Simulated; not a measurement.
### Question
C (diamond, space group No. 227) is relaxed with PBEsol (plane waves, PAW). What lattice parameters of the conventional cell result?

### Answer
a = 3.554 Å.

### Question
Is it a metal or does it have a gap at this level?

### Answer
A gap of 4.03 eV, indirect.

Measured, for comparison: gap (eV) 5.48 [0 K or low temperature; as given in arXiv:1206.3780] against 4.03; a (Å) 3.553 [static lattice; 0 K; as given in Daniel Mejia-Rodriguez, S. B. Trickey, Physical review. B. (2018), arXiv:1807.09216] against 3.554. The calculation is for a static lattice.

Space group Fd-3m (diamond). The PBEsol relaxation kept the symmetry of its start.

Potentials: the later of the program's two PAW sets.
